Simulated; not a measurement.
# Benzene (C₆H₆): one species, many methods

Aim: compute benzene (C₆H₆) with functionals from several rungs and with coupled cluster. The yardstick is the atomisation energy at the CCSD(T) limit.

Method: functionals in def2-TZVPP, the program's frozen cores in correlated methods; program: unnamed code, Gaussian basis.

Levels to be run: LDA (SPW92), PBE-D4, revPBE-D4, BLYP-D4, r2SCAN-D4, B97M-V, PBE0-D4, B3LYP-D4, r2SCANh-D4, r2SCAN0-D4, HSE06-D4, BHLYP-D4, CAM-B3LYP-D4, LC-ωPBE, ωB97X-V, ωB97M-V, B2PLYP, PBE-QIDH; CCSD(T)/def2-SVP; CCSD(T)/def2-TZVPP; MP2/def2-QZVPP; extrapolation to the limit; RPA on PBE.

## Step 1: Structure used throughout

An earlier PBE0-D4 in a triple-zeta def2 set relaxation fixed the geometry.

SMILES `c1ccccc1`, 12 atoms, charge 0, spin multiplicity 1.

Atoms are counted from 1 here; the program's logs count them from 0.

Bond lengths: C1–C2 1.387 Å, C1–C6 1.387 Å, C1–H7 1.084 Å, C2–C3 1.387 Å, C2–H8 1.084 Å, C3–C4 1.387 Å, C3–H9 1.084 Å, C4–C5 1.387 Å, C4–H10 1.084 Å, C5–C6 1.387 Å, C5–H11 1.084 Å, C6–H12 1.084 Å. Angles: C2–C1–C6 120.0°, C2–C1–H7 120.0°, C6–C1–H7 120.0°, C1–C2–C3 120.0°, C1–C2–H8 120.0°, C3–C2–H8 120.0°, C2–C3–C4 120.0°, C2–C3–H9 120.0°, C4–C3–H9 120.0°, C3–C4–C5 120.0°, C3–C4–H10 120.0°, C5–C4–H10 120.0°, C4–C5–C6 120.0°, C4–C5–H11 120.0°, C6–C5–H11 120.0°, C1–C6–C5 120.0°, C1–C6–H12 120.0°, C5–C6–H12 120.0°.

## Step 2: LDA

This LDA is Slater exchange with PW92 correlation.

Contents of in.yaml:

```yaml
crystal:
  periodic: [false, false, false]
  atoms:
    - {symbol: C, position_ang: [-0.870064, -0.988192, 0.437589]}
    - {symbol: C, position_ang: [0.374174, -0.845269, 1.034691]}
    - {symbol: C, position_ang: [1.244249, 0.142928, 0.597091]}
    - {symbol: C, position_ang: [0.870077, 0.988186, -0.437610]}
    - {symbol: C, position_ang: [-0.374155, 0.845257, -1.034716]}
    - {symbol: C, position_ang: [-1.244234, -0.142933, -0.597112]}
    - {symbol: H, position_ang: [-1.549934, -1.760354, 0.779579]}
    - {symbol: H, position_ang: [0.666483, -1.505776, 1.843208]}
    - {symbol: H, position_ang: [2.216478, 0.254662, 1.063676]}
    - {symbol: H, position_ang: [1.549927, 1.760373, -0.779583]}
    - {symbol: H, position_ang: [-0.666491, 1.505792, -1.843202]}
    - {symbol: H, position_ang: [-2.216500, -0.254665, -1.063620]}
basis:
  gaussian: {orbitals: def2-TZVPP}
hamiltonian: {xc: lda}
output: {orbitals: {seedname: orbitals}}
```

Run with:

```bash
dft run in.yaml --threads 4 --pin off --events-out ev --progress --plain --max-ram 10444MiB
```

The runs that follow: PBE-D4 (GGA); revPBE-D4 (GGA); BLYP-D4 (GGA); r2SCAN-D4 (meta-GGA); B97M-V (meta-GGA); PBE0-D4 (hybrid); B3LYP-D4 (hybrid); r2SCANh-D4 (hybrid); r2SCAN0-D4 (hybrid); HSE06-D4 (hybrid); BHLYP-D4 (hybrid); CAM-B3LYP-D4 (range-separated); LC-ωPBE (range-separated); ωB97X-V (range-separated); ωB97M-V (range-separated); B2PLYP (double hybrid); PBE-QIDH (double hybrid); CCSD(T) in def2-SVP; CCSD(T) in def2-TZVPP; MP2 in def2-QZVPP; RPA on PBE orbitals.

**Question.** What will the summary of the whole plan be? Wanted: atomisation energy, CCSD(T)/CBS; farthest beyond LDA; mean size of error, GGA; mean size of error, meta-GGA; mean size of error, hybrid; mean size of error, range-separated; mean size of error, double hybrid; gap, smallest and largest; T1 diagnostic.

The runs gave:

| quantity | value |
| --- | --- |
| atomisation energy, CCSD(T)/CBS | 5706.8 kJ/mol |
| functionals within 28.5 kJ/mol (0.5 %) | r2SCAN0-D4, ωB97X-V, B2PLYP |
| farthest beyond LDA | PBE-D4 (+222.0 kJ/mol) |
| mean size of error, GGA | 112.7 kJ/mol |
| mean size of error, meta-GGA | 55.5 kJ/mol |
| mean size of error, hybrid | 75.9 kJ/mol |
| mean size of error, range-separated | 30.3 kJ/mol |
| mean size of error, double hybrid | 33.1 kJ/mol |
| gap, smallest and largest | 5.17 eV (BLYP-D4), 11.77 eV (LC-ωPBE) |
| T1 diagnostic | 0.0100 |
| triples share of the correlation energy | 5.0 % |

LDA overbinds by 879.6 kJ/mol (15 %). PBE-D4 misses by +222.0 kJ/mol. Double hybrids carry the basis error of their MP2 part in triple zeta, and no dispersion term here, so their miss is partly the set-up's. By mean error the best rung here is range-separated (30.3 kJ/mol) and the worst beyond LDA is GGA (112.7 kJ/mol). The gap between the best rungs is small, so their order is not settled. Misses under about 28.5 kJ/mol are within the doubt on the reference itself, which lacks core-valence correlation, relativity and higher excitations. Hartree-Fock recovers 75 % of the binding; the rest is correlation. CCSD(T) in def2-SVP is off by -185.4 kJ/mol, so the small basis spoils what the method gains. The gap grows from 5.2 to 11.8 eV across the functionals, mostly with the share of exact exchange. Against the measured enthalpy of formation, CCSD(T)/CBS is off by +23.2 kJ/mol and PBE-D4 by -198.8 kJ/mol. Left out at every level are anharmonicity, which would lower the calculated values a little, and the spin-orbit lowering of the C atoms, which would raise them a little; core-valence correlation, missing in the reference, would lower it. The restricted reference is unstable towards a spin-broken one.

**Sources of the measured values.**

Benzene is a planar hexagonal ring of six equivalent C–H units, held together by $\sigma$ bonds and a delocalised $\pi$ system of six electrons. In laser-induced electron diffraction on the vapour, the fitted C–C length falls from 152 to 143 pm and the C–H length grows from 113 to 126 pm as the momentum of the returning electron is raised from 1.9 to 2.1 a.u. [6]. These depend strongly on the momentum chosen and all exceed the usual 139 and 109 pm, so they are a poor test of a calculated geometry.

Removing the most weakly bound $\pi$ electron takes $9.242 \pm 0.01$ eV by photoionization mass spectrometry, the mean of three determinations [4]. Rydberg series in high-resolution absorption, quoted from earlier work, converge to $9.247 \pm 0.002$ eV [4]. The two agree within their uncertainties. For $\mathrm{C_6D_6}$ the corresponding values are $9.245 \pm 0.01$ and $9.251 \pm 0.002$ eV [4]. The small rise on deuteration in the Rydberg limits suggests that the cation has the lower zero-point energy, which would put the adiabatic energy between static minima slightly above the measured one. A second ionization threshold appears at 11.53 eV in $\mathrm{C_6H_6}$ and 11.59 eV in $\mathrm{C_6D_6}$, with a suggested assignment to an $a_{2u}$ $\pi$ electron [4]; it is now generally ascribed to the $e_{2g}$ $\sigma$ level.

The lowest $\pi\to\pi^*$ singlet, $^1B_{2u}$, is forbidden by symmetry and gains intensity through the ring mode $\nu_6$. Its $6_0^1$ band lies at 38636.47 cm$^{-1}$ for single molecules in helium nanodroplets at 0.38 K, read from the zero-phonon line [1]. In multiphoton ionization of trace vapour under ambient conditions the same band peaks at 259.00 nm, and the hot band $6_1^0$ at 266.80 nm [2]. None of these is the electronic origin or a vertical energy. One quantum of $\nu_1$ added to the $\nu_6$ level of this excited state measures 924.26 cm$^{-1}$ in the droplets, against a quoted gas-phase value of 923.538 cm$^{-1}$ [1].

The higher singlets were measured by vacuum-ultraviolet absorption in $\mathrm{CO_2}$ ice (1:100) deposited at 20 K. The $6_0^1$ band of $^1B_{1u}$ is at 5.99 eV, compared with 6.07 eV quoted for the gas, and its combination with $\nu_1$ is at 6.10 eV in the ice [3]. The intense $^1E_{1u}$ band peaks at 6.77 eV in the ice and at a quoted 6.97 eV in the gas [3]. For the free molecule the gas values are the ones to compare.

Infrared bands of benzene in porous amorphous water ice (1:70), deposited at 20 K, lie at 692 (broad), 1038 and 1479 cm$^{-1}$ [5]. The first, the out-of-plane C–H bend, is above its gas-phase position of roughly 670 cm$^{-1}$. Bands at 3016 and 3039 cm$^{-1}$ weaken as hydrogen atoms consume the benzene [5]; they fall in the C–H stretching region, where the ice itself absorbs strongly, and the lower one is unusually low for benzene.

Sources

[1] "UV spectra of benzene isotopomers and dimers in helium nanodroplets" (2004, arXiv:physics/0407122)
[2] "Sub-PPB Detection with Gas-Phase Multiphoton Electron Extraction Spectroscopy under Ambient Conditions" (2024, doi:10.3390/s24072040)
[3] "VUV spectroscopy of an electron irradiated benzene : carbon dioxide interstellar ice analogue" (2019, doi:10.1039/c9ra00462a)
[4] "Mass Spectrometric Study of Photoionization. I. Apparatus and Initial Observations on Acetylene, Acetylene-d2, Benzene, and Benzene-d6" (1964, doi:10.6028/jres.068A.040)
[5] "Penetration of Non-energetic Hydrogen Atoms into Amorphous Solid Water and their Reaction with Embedded Benzene and Naphthalene" (2022, arXiv:2205.15472)
[6] "Extracting conformational structure information of benzene molecules via laser-induced electron diffraction" (2016, doi:10.1063/1.4952602)

Active Thermochemical Tables 1.112 reports, for the gas of C6H6 at 298.15 K: enthalpy of formation 83.18 ± 0.26 kJ/mol.

Timing: 23 of the runs behind this (inputs of 12 atoms) took 1.4 s to 3.4 min of wall time each (median 5.5 s), on 4 threads of Arm Neoverse V1. For example: BLYP-D4/def2-TZVPP single point, 2.3 s; PBE-D4/def2-TZVPP single point, 2.9 s; B3LYP-D4/def2-TZVPP single point, 5 s; r2SCANh-D4/def2-TZVPP single point, 5.5 s; wB97M-V/def2-TZVPP single point, 11 s; CCSD(T)/def2-TZVPP single point, 3.4 min. Each time covers all that its run computed. The hosts were shared, and the program was a development build.
